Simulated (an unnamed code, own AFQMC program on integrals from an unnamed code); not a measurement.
# CH₂N (quartet): AFQMC on the coupled-cluster ladder at scale of all distances = 1.102, cc-pVDZ

How near does AFQMC come to the top of the ladder for CH₂N (quartet)?

Method: cc-pVDZ, frozen cores; program: unnamed code, Gaussian basis, and an in-house AFQMC program on its integrals; all values are calculated.

The runs, in order: PBE (unrestricted); r2SCAN (unrestricted); PBE0 (unrestricted); B3LYP (unrestricted); wB97M-V (unrestricted); B2PLYP (unrestricted); CCSD(T) on UHF; CCSDT(Q) on UHF; Phaseless AFQMC, CISD trial on UHF; Phaseless AFQMC, single-determinant trial on UHF; Free-projection AFQMC, CISD trial on UHF.

1 further run of the same task is left out (it didn't finish). Runs told in other sessions of the task aren't counted.

**1. The geometry**

The geometry derives from a PBE0/def2-TZVP stationary point (not a proven minimum). All distances are scaled together.

4 atoms, charge 0, spin multiplicity 4.

Atoms are counted from 1 here; the program's logs count them from 0.

Bond lengths: N1–C2 1.634 Å, C2–H3 1.199 Å, C2–H4 1.199 Å. Angles: N1–C2–H3 115.8°, N1–C2–H4 115.8°, H3–C2–H4 117.5°.

**2. PBE (unrestricted)**

Contents of in.yaml:

```yaml
crystal:
  periodic: [false, false, false]
  atoms:
    - {symbol: N, position_ang: [-0.034714, 0.000001, 0.854637]}
    - {symbol: C, position_ang: [0.078037, -0.000001, -0.775351]}
    - {symbol: H, position_ang: [-0.223751, -1.025065, -1.318596]}
    - {symbol: H, position_ang: [-0.223752, 1.025062, -1.318599]}
basis:
  gaussian: {orbitals: cc-pVDZ}
magnetization: {spin_polarized: true, initial_magnetization: 3}
hamiltonian: {xc: {name: PBE}}
output: {orbitals: {seedname: orbitals}}
```

On the command line:

```console
$ dft run in.yaml --threads 1 --pin off --events-out ev --progress --plain --max-ram 1382MiB
```

The log of the run:

```text
Functional definition: PBE
  name "PBE"
  cite "Perdew, Burke & Ernzerhof, Phys. Rev. Lett. 77, 3865 (1996) doi:10.1103/PhysRevLett.77.3865"
  parent pbe
  parameter kappa = 0.804
  parameter beta = 0.06672455060314922
  exchange = pbe_x(kappa = kappa, mu = beta*pi^2/3)
  correlation = pbe_c(beta = beta)
494 factors; their error is unknown
mean field evaluation 1: about -2548.3613 eV, gradient 1.7e1 eV
mean field evaluation 2: about -2547.6843 eV, gradient 2.0e1 eV
mean field evaluation 4: about -2549.8960 eV, gradient 1.4e0 eV
mean field evaluation 8: about -2549.8867 eV, gradient 1.7e-2 eV
mean field evaluation 16: about -2549.8867 eV, gradient 9.5e-6 eV
mean field -2549.88669289 eV, -93.7066075886 hartree, gradient 9.5e-6 eV, S^2 3.756146; 0 other end points of the search recorded, 0 dependent functions left out
reference -2549.88671104 eV, -93.7066082556 hartree; 9, 6 occupied and 29, 32 virtual orbitals, 494 factors
Total energy: -2549.88671104 eV, -93.7066082556 hartree
```

Run time: 0.72 s. Hardware: 1 thread of Intel Xeon Platinum 8259CL at 2.50GHz (Skylake/Cascade Lake), shared host.

From the report: ⟨S²⟩ of the determinant 3.756 (pure quartet: 3.75).

**3. r2SCAN (unrestricted)**

Changes to in.yaml since step 2:

```diff
@@ -10,3 +10,2 @@
 magnetization: {spin_polarized: true, initial_magnetization: 3}
-hamiltonian: {xc: {name: PBE}}
-output: {orbitals: {seedname: orbitals}}
+hamiltonian: {xc: {name: r2SCAN}}
```

Same command.

The log of the run:

```text
Functional definition: r2SCAN
  name "r2SCAN"
  cite "Furness, Kaplan, Ning, Perdew & Sun, J. Phys. Chem. Lett. 11, 8208 (2020) doi:10.1021/acs.jpclett.0c02405"
  cite "Furness, Kaplan, Ning, Perdew & Sun, J. Phys. Chem. Lett. 11, 9248 (2020) doi:10.1021/acs.jpclett.0c03077"
  parent r2scan
  parameter k0 = 0.174
  parameter k1 = 0.065
  parameter a1 = 4.9479
  exchange = r2scan_x(k0 = k0, k1 = k1, a1 = a1)
  correlation = r2scan_c
494 factors; their error is unknown
mean field evaluation 1: about -2550.7675 eV, gradient 1.4e1 eV
mean field evaluation 2: about -2550.7846 eV, gradient 1.4e1 eV
mean field evaluation 4: about -2551.9209 eV, gradient 1.4e0 eV
mean field evaluation 8: about -2551.9089 eV, gradient 2.0e-2 eV
mean field evaluation 16: about -2551.9089 eV, gradient 2.7e-5 eV
mean field -2551.90892167 eV, -93.7809231255 hartree, gradient 2.7e-5 eV, S^2 3.762050; 0 other end points of the search recorded, 0 dependent functions left out
reference -2551.90892756 eV, -93.7809233420 hartree; 9, 6 occupied and 29, 32 virtual orbitals, 494 factors
Total energy: -2551.90892756 eV, -93.7809233420 hartree
```

Wall time 1.4 s (1 thread of Intel Xeon Platinum 8259CL at 2.50GHz (Skylake/Cascade Lake), shared host).

From the report: ⟨S²⟩ of the determinant 3.762 (pure quartet: 3.75).

**4. PBE0 (unrestricted)**

Changes to in.yaml since step 3:

```diff
@@ -10,2 +10,3 @@
 magnetization: {spin_polarized: true, initial_magnetization: 3}
-hamiltonian: {xc: {name: r2SCAN}}
+hamiltonian: {xc: {name: PBE0}}
+output: {orbitals: {seedname: orbitals}}
```

The command is unchanged.

The log of the run:

```text
Functional definition: PBE0
  name "PBE0"
  cite "Adamo & Barone, J. Chem. Phys. 110, 6158 (1999) doi:10.1063/1.478522"
  cite "Perdew, Burke & Ernzerhof, Phys. Rev. Lett. 77, 3865 (1996) doi:10.1103/PhysRevLett.77.3865"
  parent pbe
  parameter a = 0.25
  parameter kappa = 0.804
  parameter beta = 0.06672455060314922
  exchange = (1 - a)*pbe_x(kappa = kappa, mu = beta*pi^2/3) + a*exact_x
  correlation = pbe_c(beta = beta)
359 factors; integrals over basis functions are off by at most 1.3e-3 eV
mean field evaluation 1: about -2549.3979 eV, gradient 1.2e1 eV
mean field evaluation 2: about -2549.6875 eV, gradient 9.6e0 eV
mean field evaluation 4: about -2550.2021 eV, gradient 8.4e-1 eV
mean field evaluation 8: about -2550.2051 eV, gradient 2.0e-2 eV
mean field evaluation 16: about -2550.2051 eV, gradient 3.7e-5 eV
mean field -2550.20511084 eV, -93.7183092322 hartree, gradient 3.7e-5 eV, S^2 3.758077; 0 other end points of the search recorded, 0 dependent functions left out
reference -2550.20512493 eV, -93.7183097499 hartree; 9, 6 occupied and 29, 32 virtual orbitals, 359 factors
Total energy: -2550.20512493 eV, -93.7183097499 hartree
```

Wall time 0.84 s (1 thread of Intel Xeon Platinum 8259CL at 2.50GHz (Skylake/Cascade Lake), shared host).

From the report: ⟨S²⟩ of the determinant 3.758 (pure quartet: 3.75).

**5. B3LYP (unrestricted)**

Changes to in.yaml since step 4:

```diff
@@ -10,3 +10,2 @@
 magnetization: {spin_polarized: true, initial_magnetization: 3}
-hamiltonian: {xc: {name: PBE0}}
-output: {orbitals: {seedname: orbitals}}
+hamiltonian: {xc: {name: B3LYP}}
```

Launched as before.

The log of the run, cut to the lines that bear on the results:

```text
Functional definition: B3LYP
  name "B3LYP"
  cite "Stephens, Devlin, Chabalowski & Frisch, J. Phys. Chem. 98, 11623 (1994) doi:10.1021/j100096a001"
  cite "Becke, Phys. Rev. A 38, 3098 (1988) doi:10.1103/PhysRevA.38.3098"
  cite "Lee, Yang & Parr, Phys. Rev. B 37, 785 (1988) doi:10.1103/PhysRevB.37.785"
  cite "Vosko, Wilk & Nusair, Can. J. Phys. 58, 1200 (1980) doi:10.1139/p80-159"
[...]
359 factors; integrals over basis functions are off by at most 1.3e-3 eV
[...]
mean field -2553.25108051 eV, -93.8302465530 hartree, gradient 1.9e-5 eV, S^2 3.756837; 0 other end points of the search recorded, 0 dependent functions left out
reference -2553.25121964 eV, -93.8302516659 hartree; 9, 6 occupied and 29, 32 virtual orbitals, 359 factors
Total energy: -2553.25121964 eV, -93.8302516659 hartree
```

Wall time 1.2 s (1 thread of Intel Xeon Platinum 8259CL at 2.50GHz (Skylake/Cascade Lake), shared host).

From the report: ⟨S²⟩ of the determinant 3.757 (pure quartet: 3.75).

**6. wB97M-V (unrestricted)**

Changes to in.yaml since step 5:

```diff
@@ -10,2 +10,3 @@
 magnetization: {spin_polarized: true, initial_magnetization: 3}
-hamiltonian: {xc: {name: B3LYP}}
+hamiltonian: {xc: {name: wB97M-V}}
+output: {orbitals: {seedname: orbitals}}
```

Same command.

The log of the run, cut to the lines that bear on the results:

```text
Functional definition: wB97M-V
  name "wB97M-V"
  cite "Mardirossian & Head-Gordon, J. Chem. Phys. 144, 214110 (2016) doi:10.1063/1.4952647"
  cite "Becke, J. Chem. Phys. 107, 8554 (1997) doi:10.1063/1.475007"
  cite "Vydrov & Van Voorhis, J. Chem. Phys. 133, 244103 (2010) doi:10.1063/1.3521275"
  # Of w^i u^j: cxij and so on, Table III.
[...]
  gx(w, u) = 1 - cx + cx01*u + cx10*w
  gss(w, u) = css00 + css04*u^4 + css10*w + css20*w^2 + css43*w^4*u^3
  gos(w, u) = cos00 + cos10*w + (cos20 + cos21*u)*w^2 + (cos60 + cos61*u)*w^6
[...]
      + integral(e_c_pw_mod_opposite_spin*gos(b97_w_opposite, b97_u_opposite)) + vv10(b, c)
359 factors; integrals over basis functions are off by at most 1.3e-3 eV
109 factors; integrals over basis functions are off by at most 1.2e-5 eV
[...]
mean field -2551.89106619 eV, -93.7802669484 hartree, gradient 1.1e-5 eV, S^2 3.756381; 0 other end points of the search recorded, 0 dependent functions left out
reference -2551.89108898 eV, -93.7802677861 hartree; 9, 6 occupied and 29, 32 virtual orbitals, 359 factors
Total energy: -2551.89108898 eV, -93.7802677861 hartree
```

It took 3.2 s on 1 thread of Intel Xeon Platinum 8259CL at 2.50GHz (Skylake/Cascade Lake), shared host.

From the report: ⟨S²⟩ of the determinant 3.756 (pure quartet: 3.75).

**7. B2PLYP (unrestricted)**

Changes to in.yaml since step 6:

```diff
@@ -10,3 +10,3 @@
 magnetization: {spin_polarized: true, initial_magnetization: 3}
-hamiltonian: {xc: {name: wB97M-V}}
-output: {orbitals: {seedname: orbitals}}
+hamiltonian: {xc: {name: B2PLYP}}
+correlation: {electrons: outside_noble_gas}
```

Launched as before.

The log of the run, cut to the lines that bear on the results:

```text
Functional definition: B2PLYP
  name "B2PLYP"
  cite "Grimme, J. Chem. Phys. 124, 034108 (2006) doi:10.1063/1.2148954"
  cite "Becke, Phys. Rev. A 38, 3098 (1988) doi:10.1103/PhysRevA.38.3098"
  cite "Lee, Yang & Parr, Phys. Rev. B 37, 785 (1988) doi:10.1103/PhysRevB.37.785"
[...]
359 factors; integrals over basis functions are off by at most 1.3e-3 eV
[...]
mean field -2548.61041303 eV, -93.6597051688 hartree, gradient 6.3e-6 eV, S^2 3.760950; 0 other end points of the search recorded, 0 dependent functions left out
2 core orbitals not correlated: weight in the atoms' cores, before any rotation towards them, 1.000 or more for the frozen orbitals, at most 0.000 for the correlated occupied ones
reference -2548.61050373 eV, -93.6597085018 hartree; 7, 4 occupied and 29, 32 virtual orbitals, 359 factors
second order -7.18203338 eV of doubles, -0.00000000 eV of singles
Total energy: -2550.54965274 eV, -93.7309709136 hartree
```

It took 1.3 s on 1 thread of Intel Xeon Platinum 8259CL at 2.50GHz (Skylake/Cascade Lake), shared host.

From the report: ⟨S²⟩ of the determinant 3.761 (pure quartet: 3.75).

**8. CCSD(T) on UHF**

Changes to in.yaml since step 7:

```diff
@@ -10,3 +10,2 @@
 magnetization: {spin_polarized: true, initial_magnetization: 3}
-hamiltonian: {xc: {name: B2PLYP}}
-correlation: {electrons: outside_noble_gas}
+correlation: {method: ccsd_t, electrons: outside_noble_gas, hamiltonian_folder: ham}
```

The command is unchanged.

The log of the run, cut to the lines that bear on the results:

```text
Functional definition: HF
  name "HF"
  cite "Fock, Z. Phys. 61, 126 (1930) doi:10.1007/BF01340294"
  parent pbe
[...]
359 factors; integrals over basis functions are off by at most 1.3e-3 eV
[...]
mean field -2539.54742208 eV, -93.3266463945 hartree, gradient 2.6e-6 eV, S^2 3.771694; 1 other end points of the search recorded, 0 dependent functions left out
determinant -2539.54742208 eV, -93.3266463945 hartree, with singles and doubles -2546.36655610 eV, -93.5772449473 hartree
determinant -2536.57171855 eV, -93.2172913068 hartree, with singles and doubles -2543.69101825 eV, -93.4789207449 hartree
2 core orbitals not correlated: weight in the atoms' cores, before any rotation towards them, 1.000 or more for the frozen orbitals, at most 0.000 for the correlated occupied ones
reference -2539.54742208 eV, -93.3266463945 hartree; 7, 4 occupied and 29, 32 virtual orbitals, 359 factors
second order -5.79117729 eV of doubles, -0.00000000 eV of singles
cycle   1  -6.81942101 eV  change   -2.9e-4 eV  update   8.6e-4
[...]
cycle   9  -6.81994387 eV  change   -7.3e-7 eV  update   3.2e-6
perturbative correction -0.16864187 eV, -0.0061974742 hartree
Total energy: -2546.53600782 eV, -93.5834721833 hartree
```

Wall time 2.7 s (1 thread of Intel Xeon Platinum 8259CL at 2.50GHz (Skylake/Cascade Lake), shared host).

From the report: ⟨S²⟩ of the determinant 3.772 (pure quartet: 3.75); correlation -6.9886 eV; T1 0.013; largest double amplitude 0.06.

This run also writes the integrals to the folder ham.

[end of part 1 of 2]
